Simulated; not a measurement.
# AlCO (quartet): wB97M-V, B2PLYP, RPA-PBE over vertical spin and charge gaps and displaced geometries, cc-pVDZ

Aim: run AlCO (quartet) with these functionals over vertical spin and charge gaps and displaced geometries, and hold them against the top wave-function level at the same points.

Program: an electronic-structure code, Gaussian basis. Level of theory: cc-pVDZ, all electrons in the functionals, frozen cores in the correlation of double hybrids and RPA. These are calculated values, not measurements.

To be run: wB97M-V, B2PLYP, RPA-PBE, at charge 0, quartet; charge 0, doublet; charge 0, sextet; charge 1, triplet; charge 1, quintet; displaced geometry v1; displaced geometry v2.

28 further runs of the same task are left out: 2 for a known fault of the program, 8 that didn't finish, 18 set aside as unsound or not needed.

## Step 1: What is computed

The geometry is a PBE0/def2-TZVP stationary point (not a proven minimum).

3 atoms, charge 0, spin multiplicity 4.

Atoms are counted from 1 here; the program's logs count them from 0.

Bond lengths: Al1–C2 1.847 Å, C2–O3 1.158 Å. Angles: Al1–C2–O3 180.0°.

Coordinates:

```
Al    0.00000    0.00000    1.61720
C     0.00000    0.00000   -0.22940
O     0.00000    0.00000   -1.38780
```

No dispersion term is added; wB97M-V holds VV10 nonlocal correlation.

The geometry shown and the zero of energy belong to the point charge 0, quartet. The yardstick, UCCSDT(Q), and other wave-function levels (R restricted, U unrestricted, valence and pair active spaces) come from earlier runs.

## Step 2: wB97M-V, charge 0, quartet

in.yaml

```yaml
crystal:
  periodic: [false, false, false]
  atoms:
    - {symbol: Al, position_ang: [0.000000, 0.000000, 1.617200]}
    - {symbol: C, position_ang: [0.000000, 0.000000, -0.229400]}
    - {symbol: O, position_ang: [0.000000, 0.000000, -1.387800]}
basis:
  gaussian: {orbitals: cc-pVDZ}
magnetization: {spin_polarized: true, initial_magnetization: 3}
hamiltonian: {xc: {name: wB97M-V}}
output: {orbitals: {seedname: orbitals}}
```

Started as:

```bash
$ dft run in.yaml --threads 1 --pin off --events-out ev --progress --plain --max-ram 2393MiB
```

Standard output, cut to the lines that bear on the results:

```text
Functional definition: wB97M-V
  name "wB97M-V"
  cite "Mardirossian & Head-Gordon, J. Chem. Phys. 144, 214110 (2016) doi:10.1063/1.4952647"
  cite "Becke, J. Chem. Phys. 107, 8554 (1997) doi:10.1063/1.475007"
  cite "Vydrov & Van Voorhis, J. Chem. Phys. 133, 244103 (2010) doi:10.1063/1.3521275"
  # Of w^i u^j: cxij and so on, Table III.
[...]
  gx(w, u) = 1 - cx + cx01*u + cx10*w
  gss(w, u) = css00 + css04*u^4 + css10*w + css20*w^2 + css43*w^4*u^3
  gos(w, u) = cos00 + cos10*w + (cos20 + cos21*u)*w^2 + (cos60 + cos61*u)*w^6
[...]
      + integral(e_c_pw_mod_opposite_spin*gos(b97_w_opposite, b97_u_opposite)) + vv10(b, c)
444 factors; integrals over basis functions are off by at most 1.3e-3 eV
130 factors; integrals over basis functions are off by at most 2.5e-5 eV
[...]
mean field -9676.29332278 eV, -355.5972207851 hartree, gradient 3.1e-5 eV, S^2 3.753792; 0 other end points of the search recorded, 0 dependent functions left out
reference -9676.29335132 eV, -355.5972218340 hartree; 15, 12 occupied and 31, 34 virtual orbitals, 444 factors
Total energy: -9676.29335132 eV, -355.5972218340 hartree
```

It took 5 s on 1 thread of Arm Neoverse V2, shared host.

From the report: ⟨S²⟩ of the determinant 3.754 (pure quartet: 3.75).

## Step 3: wB97M-V, charge 0, doublet

in.yaml: that of step 2 with these lines changed.

```diff
@@ -8,4 +8,4 @@
   gaussian: {orbitals: cc-pVDZ}
-magnetization: {spin_polarized: true, initial_magnetization: 3}
+magnetization: {spin_polarized: true, initial_magnetization: 1}
 hamiltonian: {xc: {name: wB97M-V}}
-output: {orbitals: {seedname: orbitals}}
+output: {forces: true, orbitals: {seedname: orbitals}}
```

Same command.

Standard output, cut to the lines that bear on the results:

```text
Functional definition: wB97M-V
  name "wB97M-V"
  cite "Mardirossian & Head-Gordon, J. Chem. Phys. 144, 214110 (2016) doi:10.1063/1.4952647"
  cite "Becke, J. Chem. Phys. 107, 8554 (1997) doi:10.1063/1.475007"
  cite "Vydrov & Van Voorhis, J. Chem. Phys. 133, 244103 (2010) doi:10.1063/1.3521275"
  # Of w^i u^j: cxij and so on, Table III.
[...]
  gx(w, u) = 1 - cx + cx01*u + cx10*w
  gss(w, u) = css00 + css04*u^4 + css10*w + css20*w^2 + css43*w^4*u^3
  gos(w, u) = cos00 + cos10*w + (cos20 + cos21*u)*w^2 + (cos60 + cos61*u)*w^6
[...]
      + integral(e_c_pw_mod_opposite_spin*gos(b97_w_opposite, b97_u_opposite)) + vv10(b, c)
444 factors; integrals over basis functions are off by at most 1.3e-3 eV
130 factors; integrals over basis functions are off by at most 2.5e-5 eV
[...]
mean field -9677.74617681 eV, -355.6506121857 hartree, gradient 8.0e-5 eV, S^2 0.751990; 1 other end points of the search recorded, 0 dependent functions left out
[...]
reference -9677.74620703 eV, -355.6506132965 hartree; 14, 13 occupied and 32, 33 virtual orbitals, 444 factors
Total energy: -9677.74620703 eV, -355.6506132965 hartree
Atom 0 at     0.000000     0.000000     1.617200 Å, force     0.000000     0.000000     3.443897 eV/Å
Atom 1 at     0.000000     0.000000    -0.229400 Å, force    -0.000000    -0.000000    -2.891611 eV/Å
Atom 2 at     0.000000     0.000000    -1.387800 Å, force    -0.000000    -0.000000    -0.552286 eV/Å
Dipole moment:    -0.000000    -0.000000    -0.082364 e Å
```

It took 6 s on 1 thread of Arm Neoverse V2, shared host.

From the report: ⟨S²⟩ of the determinant 0.752 (pure doublet: 0.75).

From charge 0, quartet: -33.5 kcal/mol.

## Step 4: wB97M-V, charge 0, sextet

in.yaml: that of step 3 with these lines changed.

```diff
@@ -8,4 +8,4 @@
   gaussian: {orbitals: cc-pVDZ}
-magnetization: {spin_polarized: true, initial_magnetization: 1}
+magnetization: {spin_polarized: true, initial_magnetization: 5}
 hamiltonian: {xc: {name: wB97M-V}}
-output: {forces: true, orbitals: {seedname: orbitals}}
+output: {orbitals: {seedname: orbitals}}
```

The command is unchanged.

Standard output, cut to the lines that bear on the results:

```text
Functional definition: wB97M-V
  name "wB97M-V"
  cite "Mardirossian & Head-Gordon, J. Chem. Phys. 144, 214110 (2016) doi:10.1063/1.4952647"
  cite "Becke, J. Chem. Phys. 107, 8554 (1997) doi:10.1063/1.475007"
  cite "Vydrov & Van Voorhis, J. Chem. Phys. 133, 244103 (2010) doi:10.1063/1.3521275"
  # Of w^i u^j: cxij and so on, Table III.
[...]
  gx(w, u) = 1 - cx + cx01*u + cx10*w
  gss(w, u) = css00 + css04*u^4 + css10*w + css20*w^2 + css43*w^4*u^3
  gos(w, u) = cos00 + cos10*w + (cos20 + cos21*u)*w^2 + (cos60 + cos61*u)*w^6
[...]
      + integral(e_c_pw_mod_opposite_spin*gos(b97_w_opposite, b97_u_opposite)) + vv10(b, c)
444 factors; integrals over basis functions are off by at most 1.3e-3 eV
130 factors; integrals over basis functions are off by at most 2.5e-5 eV
[...]
mean field -9667.83137015 eV, -355.2862497614 hartree, gradient 1.3e-5 eV, S^2 8.754808; 4 other end points of the search recorded, 0 dependent functions left out
reference -9667.83139859 eV, -355.2862508066 hartree; 16, 11 occupied and 30, 35 virtual orbitals, 444 factors
Total energy: -9667.83139859 eV, -355.2862508066 hartree
```

Run time: 16 s. Hardware: 1 thread of Arm Neoverse V2, shared host.

From the report: ⟨S²⟩ of the determinant 8.755 (pure sextet: 8.75).

From charge 0, quartet: +195.1 kcal/mol.

## Step 5: wB97M-V, charge 1, triplet

in.yaml: that of step 4 with these lines changed.

```diff
@@ -8,4 +8,5 @@
   gaussian: {orbitals: cc-pVDZ}
-magnetization: {spin_polarized: true, initial_magnetization: 5}
+total_charge: 1
+magnetization: {spin_polarized: true, initial_magnetization: 2}
 hamiltonian: {xc: {name: wB97M-V}}
-output: {orbitals: {seedname: orbitals}}
+output: {forces: true, orbitals: {seedname: orbitals}}
```

The command is unchanged.

Standard output, cut to the lines that bear on the results:

```text
Functional definition: wB97M-V
  name "wB97M-V"
  cite "Mardirossian & Head-Gordon, J. Chem. Phys. 144, 214110 (2016) doi:10.1063/1.4952647"
  cite "Becke, J. Chem. Phys. 107, 8554 (1997) doi:10.1063/1.475007"
  cite "Vydrov & Van Voorhis, J. Chem. Phys. 133, 244103 (2010) doi:10.1063/1.3521275"
  # Of w^i u^j: cxij and so on, Table III.
[...]
  gx(w, u) = 1 - cx + cx01*u + cx10*w
  gss(w, u) = css00 + css04*u^4 + css10*w + css20*w^2 + css43*w^4*u^3
  gos(w, u) = cos00 + cos10*w + (cos20 + cos21*u)*w^2 + (cos60 + cos61*u)*w^6
[...]
      + integral(e_c_pw_mod_opposite_spin*gos(b97_w_opposite, b97_u_opposite)) + vv10(b, c)
444 factors; integrals over basis functions are off by at most 1.3e-3 eV
130 factors; integrals over basis functions are off by at most 2.5e-5 eV
[...]
mean field -9669.03041197 eV, -355.3303137356 hartree, gradient 8.9e-6 eV, S^2 2.002172; 2 other end points of the search recorded, 0 dependent functions left out
[...]
reference -9669.03044374 eV, -355.3303149033 hartree; 14, 12 occupied and 32, 34 virtual orbitals, 444 factors
Total energy: -9669.03044374 eV, -355.3303149033 hartree
Atom 0 at     0.000000     0.000000     1.617200 Å, force     0.000000     0.000000     1.612472 eV/Å
Atom 1 at     0.000000     0.000000    -0.229400 Å, force    -0.000000    -0.000000    -3.384794 eV/Å
Atom 2 at     0.000000     0.000000    -1.387800 Å, force     0.000000    -0.000000     1.772322 eV/Å
Dipole moment:    -0.000000    -0.000000     1.099650 e Å
```

It took 10 s on 1 thread of Arm Neoverse V2, shared host.

From the report: ⟨S²⟩ of the determinant 2.002 (pure triplet: 2.00).

From charge 0, quartet: +167.5 kcal/mol.

## Step 6: wB97M-V, charge 1, quintet

in.yaml: that of step 5 with these lines changed.

```diff
@@ -9,3 +9,3 @@
 total_charge: 1
-magnetization: {spin_polarized: true, initial_magnetization: 2}
+magnetization: {spin_polarized: true, initial_magnetization: 4}
 hamiltonian: {xc: {name: wB97M-V}}
```

The command is unchanged.

Standard output, cut to the lines that bear on the results:

```text
Functional definition: wB97M-V
  name "wB97M-V"
  cite "Mardirossian & Head-Gordon, J. Chem. Phys. 144, 214110 (2016) doi:10.1063/1.4952647"
  cite "Becke, J. Chem. Phys. 107, 8554 (1997) doi:10.1063/1.475007"
  cite "Vydrov & Van Voorhis, J. Chem. Phys. 133, 244103 (2010) doi:10.1063/1.3521275"
  # Of w^i u^j: cxij and so on, Table III.
[...]
  gx(w, u) = 1 - cx + cx01*u + cx10*w
  gss(w, u) = css00 + css04*u^4 + css10*w + css20*w^2 + css43*w^4*u^3
  gos(w, u) = cos00 + cos10*w + (cos20 + cos21*u)*w^2 + (cos60 + cos61*u)*w^6
[...]
      + integral(e_c_pw_mod_opposite_spin*gos(b97_w_opposite, b97_u_opposite)) + vv10(b, c)
444 factors; integrals over basis functions are off by at most 1.3e-3 eV
130 factors; integrals over basis functions are off by at most 2.5e-5 eV
[...]
mean field -9663.08342712 eV, -355.1117660735 hartree, gradient 1.1e-5 eV, S^2 6.004579; 4 other end points of the search recorded, 0 dependent functions left out
[...]
reference -9663.08345884 eV, -355.1117672393 hartree; 15, 11 occupied and 31, 35 virtual orbitals, 444 factors
Total energy: -9663.08345884 eV, -355.1117672393 hartree
Atom 0 at     0.000000     0.000000     1.617200 Å, force     0.000000     0.000000    -0.254831 eV/Å
Atom 1 at     0.000000     0.000000    -0.229400 Å, force    -0.000000    -0.000000    16.428240 eV/Å
Atom 2 at     0.000000     0.000000    -1.387800 Å, force     0.000000     0.000000   -16.173409 eV/Å
Dipole moment:    -0.000000     0.000000     0.787301 e Å
```

It took 13 s on 1 thread of Arm Neoverse V2, shared host.

From the report: ⟨S²⟩ of the determinant 6.005 (pure quintet: 6.00).

From charge 0, quartet: +304.6 kcal/mol.

## Step 7: wB97M-V, displaced geometry v1

in.yaml

```yaml
crystal:
  periodic: [false, false, false]
  atoms:
    - {symbol: Al, position_ang: [-0.015433, -0.009008, 1.638840]}
    - {symbol: C, position_ang: [-0.016266, -0.025151, -0.218913]}
    - {symbol: O, position_ang: [0.031698, 0.034159, -1.419927]}
basis:
  gaussian: {orbitals: cc-pVDZ}
magnetization: {spin_polarized: true, initial_magnetization: 3}
hamiltonian: {xc: {name: wB97M-V}}
output: {orbitals: {seedname: orbitals}}
```

Launched as before.

Standard output, cut to the lines that bear on the results:

```text
Functional definition: wB97M-V
  name "wB97M-V"
  cite "Mardirossian & Head-Gordon, J. Chem. Phys. 144, 214110 (2016) doi:10.1063/1.4952647"
  cite "Becke, J. Chem. Phys. 107, 8554 (1997) doi:10.1063/1.475007"
  cite "Vydrov & Van Voorhis, J. Chem. Phys. 133, 244103 (2010) doi:10.1063/1.3521275"
  # Of w^i u^j: cxij and so on, Table III.
[...]
  gx(w, u) = 1 - cx + cx01*u + cx10*w
  gss(w, u) = css00 + css04*u^4 + css10*w + css20*w^2 + css43*w^4*u^3
  gos(w, u) = cos00 + cos10*w + (cos20 + cos21*u)*w^2 + (cos60 + cos61*u)*w^6
[...]
      + integral(e_c_pw_mod_opposite_spin*gos(b97_w_opposite, b97_u_opposite)) + vv10(b, c)
444 factors; integrals over basis functions are off by at most 1.2e-3 eV
130 factors; integrals over basis functions are off by at most 2.5e-5 eV
[...]
mean field -9676.22869318 eV, -355.5948456911 hartree, gradient 2.1e-5 eV, S^2 3.754997; 0 other end points of the search recorded, 0 dependent functions left out
reference -9676.22872183 eV, -355.5948467438 hartree; 15, 12 occupied and 31, 34 virtual orbitals, 444 factors
Total energy: -9676.22872183 eV, -355.5948467438 hartree
```

Wall time 5.5 s (1 thread of Arm Neoverse V2, shared host).

From the report: ⟨S²⟩ of the determinant 3.755 (pure quartet: 3.75).

From charge 0, quartet: +1.5 kcal/mol.

## Step 8: wB97M-V, displaced geometry v2

in.yaml

```yaml
crystal:
  periodic: [false, false, false]
  atoms:
    - {symbol: Al, position_ang: [0.084376, 0.005225, 1.612198]}
    - {symbol: C, position_ang: [-0.080498, 0.013599, -0.222809]}
    - {symbol: O, position_ang: [-0.003878, -0.018825, -1.389389]}
basis:
  gaussian: {orbitals: cc-pVDZ}
magnetization: {spin_polarized: true, initial_magnetization: 3}
hamiltonian: {xc: {name: wB97M-V}}
output: {forces: true, orbitals: {seedname: orbitals}}
```

The command is unchanged.

Standard output, cut to the lines that bear on the results:

```text
Functional definition: wB97M-V
  name "wB97M-V"
  cite "Mardirossian & Head-Gordon, J. Chem. Phys. 144, 214110 (2016) doi:10.1063/1.4952647"
  cite "Becke, J. Chem. Phys. 107, 8554 (1997) doi:10.1063/1.475007"
  cite "Vydrov & Van Voorhis, J. Chem. Phys. 133, 244103 (2010) doi:10.1063/1.3521275"
  # Of w^i u^j: cxij and so on, Table III.
[...]
  gx(w, u) = 1 - cx + cx01*u + cx10*w
  gss(w, u) = css00 + css04*u^4 + css10*w + css20*w^2 + css43*w^4*u^3
  gos(w, u) = cos00 + cos10*w + (cos20 + cos21*u)*w^2 + (cos60 + cos61*u)*w^6
[...]
      + integral(e_c_pw_mod_opposite_spin*gos(b97_w_opposite, b97_u_opposite)) + vv10(b, c)
444 factors; integrals over basis functions are off by at most 1.3e-3 eV
130 factors; integrals over basis functions are off by at most 2.3e-5 eV
[...]
mean field -9676.26398941 eV, -355.5961428035 hartree, gradient 5.2e-5 eV, S^2 3.754182; 0 other end points of the search recorded, 0 dependent functions left out
[...]
reference -9676.26401807 eV, -355.5961438567 hartree; 15, 12 occupied and 31, 34 virtual orbitals, 444 factors
Total energy: -9676.26401807 eV, -355.5961438567 hartree
Atom 0 at     0.084376     0.005225     1.612198 Å, force    -0.186796     0.042729     0.273656 eV/Å
Atom 1 at    -0.080498     0.013599    -0.222809 Å, force     0.532521    -0.117501    -0.474930 eV/Å
Atom 2 at    -0.003878    -0.018825    -1.389389 Å, force    -0.345725     0.074772     0.201274 eV/Å
Dipole moment:     0.038703    -0.001046     0.495829 e Å
```

Wall time 6.5 s (1 thread of Arm Neoverse V2, shared host).

From the report: ⟨S²⟩ of the determinant 3.754 (pure quartet: 3.75).

From charge 0, quartet: +0.7 kcal/mol.

## Step 9: B2PLYP, charge 0, quartet

in.yaml

```yaml
crystal:
  periodic: [false, false, false]
  atoms:
    - {symbol: Al, position_ang: [0.000000, 0.000000, 1.617200]}
    - {symbol: C, position_ang: [0.000000, 0.000000, -0.229400]}
    - {symbol: O, position_ang: [0.000000, 0.000000, -1.387800]}
basis:
  gaussian: {orbitals: cc-pVDZ}
magnetization: {spin_polarized: true, initial_magnetization: 3}
hamiltonian: {xc: {name: B2PLYP}}
correlation: {electrons: outside_noble_gas}
```

The command is unchanged.

Standard output, cut to the lines that bear on the results:

```text
Functional definition: B2PLYP
  name "B2PLYP"
  cite "Grimme, J. Chem. Phys. 124, 034108 (2006) doi:10.1063/1.2148954"
  cite "Becke, Phys. Rev. A 38, 3098 (1988) doi:10.1103/PhysRevA.38.3098"
  cite "Lee, Yang & Parr, Phys. Rev. B 37, 785 (1988) doi:10.1103/PhysRevB.37.785"
[...]
444 factors; integrals over basis functions are off by at most 1.3e-3 eV
[...]
mean field -9668.70899373 eV, -355.3185018331 hartree, gradient 5.8e-6 eV, S^2 3.757028; 2 other end points of the search recorded, 0 dependent functions left out
7 core orbitals not correlated: weight in the atoms' cores, before any rotation towards them, 1.000 or more for the frozen orbitals, at most 0.000 for the correlated occupied ones
reference -9668.70910278 eV, -355.3185058407 hartree; 8, 5 occupied and 31, 34 virtual orbitals, 444 factors
second order -11.26364603 eV of doubles, -0.00000000 eV of singles
Total energy: -9671.75028721 eV, -355.4302673070 hartree
```

Wall time 2.2 s (1 thread of Arm Neoverse V2, shared host).

From the report: ⟨S²⟩ of the determinant 3.757 (pure quartet: 3.75).

## Step 10: B2PLYP, charge 0, doublet

in.yaml: that of step 9 with these lines changed.

```diff
@@ -8,3 +8,3 @@
   gaussian: {orbitals: cc-pVDZ}
-magnetization: {spin_polarized: true, initial_magnetization: 3}
+magnetization: {spin_polarized: true, initial_magnetization: 1}
 hamiltonian: {xc: {name: B2PLYP}}
```

The command is unchanged.

Standard output, cut to the lines that bear on the results:

```text
Functional definition: B2PLYP
  name "B2PLYP"
  cite "Grimme, J. Chem. Phys. 124, 034108 (2006) doi:10.1063/1.2148954"
  cite "Becke, Phys. Rev. A 38, 3098 (1988) doi:10.1103/PhysRevA.38.3098"
  cite "Lee, Yang & Parr, Phys. Rev. B 37, 785 (1988) doi:10.1103/PhysRevB.37.785"
[...]
444 factors; integrals over basis functions are off by at most 1.3e-3 eV
[...]
mean field -9669.84169914 eV, -355.3601279893 hartree, gradient 1.6e-6 eV, S^2 0.755865; 2 other end points of the search recorded, 0 dependent functions left out
7 core orbitals not correlated: weight in the atoms' cores, before any rotation towards them, 1.000 or more for the frozen orbitals, at most 0.000 for the correlated occupied ones
reference -9669.84180785 eV, -355.3601319843 hartree; 7, 6 occupied and 32, 33 virtual orbitals, 444 factors
second order -11.51388611 eV of doubles, -0.00000000 eV of singles
Total energy: -9672.95055710 eV, -355.4743764121 hartree
```

Run time: 2.8 s. Hardware: 1 thread of Arm Neoverse V2, shared host.

From the report: ⟨S²⟩ of the determinant 0.756 (pure doublet: 0.75).

From charge 0, quartet: -27.7 kcal/mol.

## Step 11: B2PLYP, charge 0, sextet

in.yaml: that of step 10 with these lines changed.

```diff
@@ -8,3 +8,3 @@
   gaussian: {orbitals: cc-pVDZ}
-magnetization: {spin_polarized: true, initial_magnetization: 1}
+magnetization: {spin_polarized: true, initial_magnetization: 5}
 hamiltonian: {xc: {name: B2PLYP}}
```

The command is unchanged.

Standard output, cut to the lines that bear on the results:

```text
Functional definition: B2PLYP
  name "B2PLYP"
  cite "Grimme, J. Chem. Phys. 124, 034108 (2006) doi:10.1063/1.2148954"
  cite "Becke, Phys. Rev. A 38, 3098 (1988) doi:10.1103/PhysRevA.38.3098"
  cite "Lee, Yang & Parr, Phys. Rev. B 37, 785 (1988) doi:10.1103/PhysRevB.37.785"
[...]
444 factors; integrals over basis functions are off by at most 1.3e-3 eV
[...]
mean field -9661.21598802 eV, -355.0431389525 hartree, gradient 4.1e-6 eV, S^2 8.760442; 4 other end points of the search recorded, 0 dependent functions left out
7 core orbitals not correlated: weight in the atoms' cores, before any rotation towards them, 1.000 or more for the frozen orbitals, at most 0.000 for the correlated occupied ones
reference -9661.21610158 eV, -355.0431431258 hartree; 9, 4 occupied and 30, 35 virtual orbitals, 444 factors
second order -7.78625266 eV of doubles, -0.00000000 eV of singles
Total energy: -9663.31838980 eV, -355.1204007928 hartree
```

Run time: 4.5 s. Hardware: 1 thread of Arm Neoverse V2, shared host.

From the report: ⟨S²⟩ of the determinant 8.760 (pure sextet: 8.75).

From charge 0, quartet: +194.4 kcal/mol.

## Step 12: B2PLYP, charge 1, triplet

in.yaml: that of step 11 with these lines changed.

```diff
@@ -8,3 +8,4 @@
   gaussian: {orbitals: cc-pVDZ}
-magnetization: {spin_polarized: true, initial_magnetization: 5}
+total_charge: 1
+magnetization: {spin_polarized: true, initial_magnetization: 2}
 hamiltonian: {xc: {name: B2PLYP}}
```

Launched as before.

Standard output, cut to the lines that bear on the results:

```text
Functional definition: B2PLYP
  name "B2PLYP"
  cite "Grimme, J. Chem. Phys. 124, 034108 (2006) doi:10.1063/1.2148954"
  cite "Becke, Phys. Rev. A 38, 3098 (1988) doi:10.1103/PhysRevA.38.3098"
  cite "Lee, Yang & Parr, Phys. Rev. B 37, 785 (1988) doi:10.1103/PhysRevB.37.785"
[...]
444 factors; integrals over basis functions are off by at most 1.3e-3 eV
[...]
mean field -9661.51765114 eV, -355.0542248675 hartree, gradient 6.8e-6 eV, S^2 2.003851; 2 other end points of the search recorded, 0 dependent functions left out
7 core orbitals not correlated: weight in the atoms' cores, before any rotation towards them, 1.000 or more for the frozen orbitals, at most 0.000 for the correlated occupied ones
reference -9661.51776363 eV, -355.0542290015 hartree; 7, 5 occupied and 32, 34 virtual orbitals, 444 factors
second order -11.06513603 eV of doubles, -0.00000000 eV of singles
Total energy: -9664.50535036 eV, -355.1640207887 hartree
```

It took 3.5 s on 1 thread of Arm Neoverse V2, shared host.

From the report: ⟨S²⟩ of the determinant 2.004 (pure triplet: 2.00).

From charge 0, quartet: +167.1 kcal/mol.

[end of part 1 of 2]
